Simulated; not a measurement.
# r2SCAN0/def2-TZVPPD run of N2 (nitrogen)

Aim: the vertical ionisation energy of N2 (nitrogen) at r2SCAN0/def2-TZVPPD, from 2 runs. 

The calculation is run with an electronic-structure code.

15 further runs of the same task are left out: 15 set aside as unsound or not needed.

**What was measured.**

NIST CCCBDB quotes, for the gas: vertical ionisation energy 15.58 eV.

How close the calculation comes is told below.

**1. The molecule**

N2: 2 atoms, total charge 0, spin state singlet. SMILES: `N#N`. Geometry: relaxed at PBE0-D4/def2-TZVP.

Bond lengths: N1–N2 1.090 Å.

**2. The energy at r2SCAN0/def2-TZVPPD**

Input file molecule.yaml:

```yaml
crystal:
  periodic: [false, false, false]
  atoms:
    - symbol: "N"
      position_ang: [0.465500, -0.150300, 0.239800]
    - symbol: N
      position_ang: [-0.465500, 0.150300, -0.239800]
basis:
  gaussian:
    orbitals: def2-TZVPPD.json
hamiltonian:
  xc: {name: r2SCAN0}
accuracy: high
output:
  orbitals: {seedname: orbitals}
```

The basis set def2-TZVPPD is read from a file made from the Basis Set Exchange's data (not shown).

Run with:

```sh
$ dft run molecule.yaml --threads 1 --pin off --max-ram 3480MiB --events-out events.jsonl --progress --plain --runs-dir runs
```

Log:

```text
Warning: RAYON_NUM_THREADS=1 ignored (pool sized by the plan → 1); use --threads N
Functional definition: r2SCAN0
  name "r2SCAN0"
  parameter a = 0.25
  parameter k0 = 0.174
  parameter k1 = 0.065
  parameter a1 = 4.9479
  exchange = (1 - a)*r2scan_x(k0 = k0, k1 = k1, a1 = a1) + a*exact_x
  correlation = r2scan_c
1022 factors; integrals over basis functions are off by at most 3.0e-9 eV
mean field evaluation 1: about -2978.6542 eV, gradient 2.1e1 eV
mean field evaluation 2: about -2979.1676 eV, gradient 1.2e1 eV
mean field evaluation 4: about -2979.4384 eV, gradient 3.9e-1 eV
mean field evaluation 8: about -2979.4431 eV, gradient 5.4e-3 eV
mean field evaluation 16: about -2979.4431 eV, gradient 1.6e-8 eV
mean field -2979.44306337 eV, -109.4925130398 hartree, gradient 4.2e-9 eV, S^2 0.000000; 0 other end points of the search recorded, 0 dependent functions left out
reference -2979.44306381 eV, -109.4925130558 hartree; 7, 7 occupied and 67, 67 virtual orbitals, 1022 factors
Total energy: -2979.44306381 eV, -109.4925130558 hartree
```

It took 2.9 s on 1 thread of Arm Neoverse V1, shared host; peak memory 0.14 GiB.

**3. The doublet cation at the same level**

Input file molecule.yaml:

```yaml
crystal:
  periodic: [false, false, false]
  atoms:
    - {symbol: "N", position_ang: [0.465500, -0.150300, 0.239800]}
    - {symbol: N, position_ang: [-0.465500, 0.150300, -0.239800]}
basis:
  gaussian: {orbitals: def2-TZVPPD.json}
total_charge: 1
magnetization: {spin_polarized: true, initial_magnetization: 1}
hamiltonian: {xc: {name: r2SCAN0}}
accuracy: high
output: {orbitals: {seedname: orbitals}}
```

The basis set def2-TZVPPD is read from a file made from the Basis Set Exchange's data (not shown).

Run with:

```sh
$ dft run molecule.yaml --threads 1 --pin off --max-ram 3480MiB --events-out events.jsonl --progress --plain --runs-dir runs
```

Log:

```text
Warning: RAYON_NUM_THREADS=1 ignored (pool sized by the plan → 1); use --threads N
Functional definition: r2SCAN0
  name "r2SCAN0"
  parameter a = 0.25
  parameter k0 = 0.174
  parameter k1 = 0.065
  parameter a1 = 4.9479
  exchange = (1 - a)*r2scan_x(k0 = k0, k1 = k1, a1 = a1) + a*exact_x
  correlation = r2scan_c
1022 factors; integrals over basis functions are off by at most 3.0e-9 eV
mean field evaluation 1: about -2961.7889 eV, gradient 2.3e1 eV
mean field evaluation 2: about -2963.2027 eV, gradient 1.1e1 eV
mean field evaluation 4: about -2963.5791 eV, gradient 5.1e-2 eV
mean field evaluation 8: about -2963.5812 eV, gradient 3.2e-3 eV
mean field evaluation 16: about -2963.5812 eV, gradient 2.0e-7 eV
mean field -2963.58115204 eV, -108.9095985500 hartree, gradient 5.3e-9 eV, S^2 0.756555; 2 other end points of the search recorded, 0 dependent functions left out
reference -2963.58115270 eV, -108.9095985742 hartree; 7, 6 occupied and 67, 68 virtual orbitals, 1022 factors
Total energy: -2963.58115270 eV, -108.9095985742 hartree
```

Run time: 5.7 s. Hardware: 1 thread of Arm Neoverse V1, shared host; peak memory 0.19 GiB.

**4. Summary of results**

Level: r2SCAN0/def2-TZVPPD.

```
                                          quantity          value
                          singlet N2: total energy  -109.49251 Eh
                           singlet N2: HOMO energy      -12.54 eV
                           singlet N2: LUMO energy       -0.28 eV
                         singlet N2: HOMO–LUMO gap       12.26 eV
                      doublet cation: total energy  -108.90960 Eh
doublet cation: HOMO energy (highest over α and β)      -24.49 eV
 doublet cation: LUMO energy (lowest over α and β)      -19.15 eV
                              doublet cation: ⟨S²⟩          0.757
vertical ionisation energy (to the doublet cation)      15.862 eV
```

Removing an electron at fixed nuclei costs 15.86 eV (1530 kJ/mol). −ε(HOMO) before ionisation, 12.54 eV, is 3.32 eV below this ionisation energy. The measured vertical value is 15.58 eV (NIST CCCBDB): this level is 0.28 eV (1.8 %) too high.
